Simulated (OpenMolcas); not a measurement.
# C2H4O (oxirane) at B98/def2-TZVP (Cholesky decomposition), part 2 of 2

OpenMolcas 26.06. The steps go on from the part before.

**3. The triplet, same level**

Contents of job.input:

```
* C2H4O Kohn-Sham DFT

&GATEWAY
 BASLIB = $CurrDir
 COORD
 7
 angstrom
 C       -0.604500      -0.272900      -0.303700
 C        0.650000       0.164200       0.297000
 O       -0.339900       1.100600      -0.086300
 H       -0.619200      -0.584700      -1.344900
 H       -1.378400      -0.703100       0.326900
 H        0.797000       0.054800       1.368500
 H        1.556200       0.173200      -0.303300
 BASIS = def2-TZVP
 GROUP = NoSym

&SEWARD
 MEDIUM

&SCF
 UHF
 SPIN = 3
 KSDFT = HYB_GGA_XC_SB98_2C
 PRORBITALS = 1 1
```

The basis set def2-TZVP is read from a file made from the Basis Set Exchange's data (not shown).

Started as:

```console
$ export MOLCAS_MEM=1860
$ pymolcas job.input > job.log
```

Standard output:

```text
--- Start Module: gateway ---

                                              &GATEWAY

                       available to each process: 1.9 GB of memory, 1 thread

 Basis Set     1 Label: C.DEF2-TZVP
 Basis set is read from library:.
 basistype.tbl is not found

 Basis Set     2 Label: O.DEF2-TZVP
 Basis set is read from library:.
 basistype.tbl is not found

 Basis Set     3 Label: H.DEF2-TZVP
 Basis set is read from library:.
 basistype.tbl is not found

++    Symmetry information:
      ---------------------

                    Character Table for C1

                             E
                    a        1  x, y, xy, Rz, z, xz, Ry, yz, Rx, I
--

++    Basis set information:
      ----------------------

      Basis set label: C.DEF2-TZVP.........

      Electronic valence basis set:
      ------------------
      Associated Effective Charge   6.000000 au
      Associated Actual Charge      6.000000 au
      Nuclear Model: Point charge

      Shell  nPrim  nBasis  Cartesian Spherical Contaminant
         s      11       5        X
         p       6       3        X
         d       2       2                 X
         f       1       1                 X

      Basis set label: O.DEF2-TZVP.........

      Electronic valence basis set:
      ------------------
      Associated Effective Charge   8.000000 au
      Associated Actual Charge      8.000000 au
      Nuclear Model: Point charge

      Shell  nPrim  nBasis  Cartesian Spherical Contaminant
         s      11       5        X
         p       6       3        X
         d       2       2                 X
         f       1       1                 X

      Basis set label: H.DEF2-TZVP.........

      Electronic valence basis set:
      ------------------
      Associated Effective Charge   1.000000 au
      Associated Actual Charge      1.000000 au
      Nuclear Model: Point charge

      Shell  nPrim  nBasis  Cartesian Spherical Contaminant
         s       5       3        X
         p       1       1        X
--

++    Molecular structure info:
      -------------------------

                    ************************************************
                    **** Cartesian Coordinates / bohr, angstrom ****
                    ************************************************

     Center  Label                x              y              z                     x              y              z
        1      C1              -1.142339      -0.515706      -0.573910             -0.604500      -0.272900      -0.303700
        2      C2               1.228322       0.310293       0.561249              0.650000       0.164200       0.297000
        3      O3              -0.642318       2.079833      -0.163083             -0.339900       1.100600      -0.086300
        4      H4              -1.170118      -1.104923      -2.541493             -0.619200      -0.584700      -1.344900
        5      H5              -2.604798      -1.328666       0.617751             -1.378400      -0.703100       0.326900
        6      H6               1.506112       0.103557       2.586090              0.797000       0.054800       1.368500
        7      H7               2.940792       0.327301      -0.573154              1.556200       0.173200      -0.303300

                    ***************************************
                    *    InterNuclear Distances / bohr    *
                    ***************************************

               1 C1            2 C2            3 O3            4 H4            5 H5            6 H6
    1 C1       0.000000
    2 C2       2.755158        0.000000
    3 O3       2.674999        2.674924        0.000000
    4 H4       2.054101        4.169215        4.009747        0.000000
    5 H5       2.054202        4.169196        4.009850        3.476951        0.000000
    6 H6       4.169338        2.054237        4.009909        5.908869        4.777573        0.000000
    7 H7       4.169247        2.054194        4.009763        4.777573        5.908812        3.476951

               7 H7
    7 H7       0.000000

                    *******************************************
                    *    InterNuclear Distances / angstrom    *
                    *******************************************

               1 C1            2 C2            3 O3            4 H4            5 H5            6 H6
    1 C1       0.000000
    2 C2       1.457967        0.000000
    3 O3       1.415549        1.415509        0.000000
    4 H4       1.086983        2.206254        2.121867        0.000000
    5 H5       1.087037        2.206243        2.121921        1.839923        0.000000
    6 H6       2.206319        1.087055        2.121952        3.126839        2.528183        0.000000
    7 H7       2.206271        1.087032        2.121875        2.528183        3.126808        1.839923

               7 H7
    7 H7       0.000000

                    **************************************
[... 84 lines left out ...]
      Nuclear repulsion energy =   75.70739808
[... 65 lines left out ...]
++ Convergence information
                               UHF [...]      iterations: Energy and convergence statistics
[... 23 lines left out ...]
       Convergence after  19 Iterations
[... 3 lines left out ...]
 *                                             SCF/KS-DFT Program, Final results                                             *
 *                                                       Final Results                                                       *
[... 51 lines left out ...]
          Occ. No.          1.0000    1.0000    1.0000    1.0000    1.0000    1.0000    1.0000    1.0000    1.0000    1.0000

          Orbital           11        12        13        14        15        16        17        18        19        20
          Energy           -0.3536   -0.2196    0.0486    0.0530    0.0641    0.0882    0.0882    0.1487    0.1693    0.1964
          Occ. No.          1.0000    0.0000    0.0000    0.0000    0.0000    0.0000    0.0000    0.0000    0.0000    0.0000

          Orbital           21        22        23
          Energy            0.2333    0.2423    0.2670
          Occ. No.          0.0000    0.0000    0.0000

--

++    Molecular charges:
      ------------------

      Mulliken charges per centre and basis function type
      ---------------------------------------------------

                            C1                      C2                      O3                      H4                      H5                      H6
                     alpha        beta       alpha        beta       alpha        beta       alpha        beta       alpha        beta       alpha        beta
      1s           1.6797      1.6343      1.6797      1.6343      1.6188      1.9208      0.4119      0.3777      0.4119      0.3777      0.4120      0.3777
      2px          0.4907      0.4858      0.5444      0.4067      0.7787      0.6118      0.0020      0.0020      0.0046      0.0044      0.0028      0.0017
      2pz          0.5302      0.5147      0.5361      0.5061      0.9129      0.2444      0.0062      0.0063      0.0034      0.0034      0.0065      0.0067
[... 16 lines of this table left out ...]
      Charge           -0.5525                 -0.5517                  0.3586                  0.1864                  0.1864                  0.1864

                            H7
                     alpha        beta
      1s           0.4120      0.3778
      2px          0.0060      0.0054
      2pz          0.0033      0.0031
[... 13 lines of this table left out ...]
      Total        0.4256      0.3881
      Total              0.8136

      Charge            0.1864

      Total electronic charge=   24.000000

      Total            charge=   -0.000000
--

++    Molecular orbitals:
      -------------------

      Title: Natural orbitals

      Molecular orbitals for symmetry species 1: a

          Orbital            1         2         3         4         5         6         7         8         9        10
          Energy          -19.1988  -10.2799  -10.2635   -0.8830   -0.6398   -0.5343   -0.4109   -0.6910   -0.5123   -0.5551
          Occ. No.          2.0000    2.0000    2.0000    2.0000    2.0000    2.0000    2.0000    1.9997    1.9996    1.9994

          Orbital           11        12        13        14        15        16        17        18        19        20
          Energy           -0.7749   -0.3223    0.0183    0.6881    0.5040    0.5393    1.3939    0.3591    1.0174    0.8415
          Occ. No.          1.9991    1.0000    1.0000    0.0009    0.0006    0.0004    0.0003    0.0000    0.0000    0.0000

          Orbital           21        22        23        24        25        26        27        28        29        30
          Energy            1.6171    5.5399    2.4581    2.6336    0.2009    1.3899    0.0960    0.3997    0.3004    0.3913
          Occ. No.          0.0000    0.0000    0.0000    0.0000    0.0000    0.0000    0.0000    0.0000    0.0000    0.0000

          Orbital           31        32        33        34        35        36        37        38        39        40
          Energy            1.2431    0.2701    0.4279    0.4251    0.3994    1.1373    0.9321    0.8170    0.9856    1.2871
          Occ. No.          0.0000    0.0000    0.0000    0.0000    0.0000    0.0000    0.0000    0.0000    0.0000    0.0000

          Orbital           41        42        43        44        45        46        47        48        49        50
          Energy            2.0723    5.4998    0.6990    5.1085    0.8914    0.9750    1.0585    0.8281    1.6118    1.2219
          Occ. No.          0.0000    0.0000    0.0000    0.0000    0.0000    0.0000    0.0000    0.0000    0.0000    0.0000

          Orbital           51        52        53        54        55        56        57        58        59        60
          Energy            1.4004    1.3076    1.8924    2.0329    2.5397    2.2200    1.4337    1.6674    3.8436    1.6003
          Occ. No.          0.0000    0.0000    0.0000    0.0000    0.0000    0.0000    0.0000    0.0000    0.0000    0.0000

          Orbital           61        62        63        64        65        66        67        68        69        70
          Energy            5.1915    2.5707    3.3539    4.8366    1.3344    5.5246    3.9162    2.9086    4.4201    1.6069
          Occ. No.          0.0000    0.0000    0.0000    0.0000    0.0000    0.0000    0.0000    0.0000    0.0000    0.0000

          Orbital           71        72        73        74        75        76        77        78        79        80
          Energy           18.9932    3.7717    1.4255    2.1360    2.3804    6.3268    6.3080    2.4367    2.9617    1.2834
          Occ. No.          0.0000    0.0000    0.0000    0.0000    0.0000    0.0000    0.0000    0.0000    0.0000    0.0000

          Orbital           81        82        83        84        85        86        87        88        89        90
          Energy            3.8226    3.1122    2.0995    2.7674    6.4135    6.5818    2.9006    4.0566    2.3518    5.0411
          Occ. No.          0.0000    0.0000    0.0000    0.0000    0.0000    0.0000    0.0000    0.0000    0.0000    0.0000

          Orbital           91        92        93        94        95        96        97        98        99       100
          Energy            2.1049    3.0324    3.2422    3.2325    3.5682    2.5725    5.6583    3.5946    3.3367    1.7833
          Occ. No.          0.0000    0.0000    0.0000    0.0000    0.0000    0.0000    0.0000    0.0000    0.0000    0.0000

          Orbital          101       102       103       104       105       106       107       108       109
          Energy            2.3094    3.7828    2.4044    3.3243    1.7509    5.8727    2.3807    2.6505    4.3095
          Occ. No.          0.0000    0.0000    0.0000    0.0000    0.0000    0.0000    0.0000    0.0000    0.0000

--

++    Molecular properties:
      ---------------------

      Charge (e):
                      =   -0.0000
      Dipole Moment (debye):
      Origin of the operator (angstrom)=   -0.1029    0.3460   -0.0321
                   X= -1.3806E-02               Y=  5.0762E-02               Z= -2.6764E-03           Total=  5.2674E-02
      Quadrupole Moment (debye*angstrom):
      Origin of the operator (angstrom)=   -0.1029    0.3460   -0.0321
                  XX= -1.9109E+01              XY=  1.8796E+00              XZ= -6.4931E-01              YY= -2.4634E+01
                  YZ=  3.4076E-01              ZZ= -1.7657E+01
      In traceless form (debye*angstrom)
                  XX=  2.0363E+00              XY=  2.8194E+00              XZ= -9.7396E-01              YY= -6.2505E+00
                  YZ=  5.1113E-01              ZZ=  4.2142E+00
--

--- Stop Module: scf /rc=_RC_ALL_IS_WELL_ ---
--- Module scf spent 34 seconds ---

.##################.
.# Happy landing! #.
.##################.

    Timing: Wall=40.37 User=38.19 System=2.14
```

It took 41 s on 1 thread of Arm Neoverse V1, shared host; peak memory 0.093 GiB.

**4. Outcome**

The summary covers parts 1 to 2.

Level: B98/def2-TZVP (Cholesky decomposition).

| quantity | value |
| --- | --- |
| singlet: total energy | -153.79169 Eh |
| singlet: dipole moment | 1.87 D |
| singlet: HOMO energy | -7.71 eV |
| singlet: LUMO energy | 1.67 eV |
| singlet: HOMO–LUMO gap | 9.39 eV |
| triplet: total energy | -153.50762 Eh |
| triplet: dipole moment | 0.05 D |
| triplet: HOMO energy (highest over α and β) | -0.59 eV |
| triplet: ⟨S²⟩ | 2.005 |
| vertical energy of the triplet above the singlet | 7.730 eV |

At this shape the triplet lies 7.73 eV (746 kJ/mol) above the singlet. Mulliken charges (singlet) run from -0.36 on O3 to +0.11 on H4; they depend strongly on the basis. At B98/def2-TZVP: Experiment gives 1.89 D for the dipole moment (NIST CCCBDB), so the computed value is 0.02 D (1.0 %) too low. Mulliken charges (triplet) run from -0.55 on C1 to +0.36 on O3; they depend strongly on the basis.
